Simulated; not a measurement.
TiSe2 (CdI2 type): measured values beside static-lattice DFT from the program (plane waves, PAW), each functional on its own relaxed cell.

Basis and source of the measured values:
- a, c: temperature not stated; as given in Torbjörn Björkman, The Journal of Chemical Physics (2014), arXiv:1406.2436

```csv
quantity,measured,r²SCAN
a (Å),3.536,___
c (Å),5.996,___
```

Question: Complete the blanks.

Answer: 
- a (Å), r²SCAN: 3.560
- c (Å), r²SCAN: 6.317

Where the basis is not the static lattice, differences also hold thermal and zero-point effects, which the calculations leave out.

Weakly bound layers, chains or molecules computed without a dispersion correction, so cells and soft constants are ill determined: TiSe2, CdI2 type. The cell was relaxed under the symmetry of its start. Rows with no word on spin ran without spin polarisation. Scalar-relativistic: spin–orbit coupling is off unless named, which matters more the heavier the elements.

Potentials: the earlier of the program's two PAW sets. The files were generated under PBE; for other functionals the program regenerates the frozen cores, and for LDA and PBEsol the local potential too.

The program is a plane-wave DFT code.
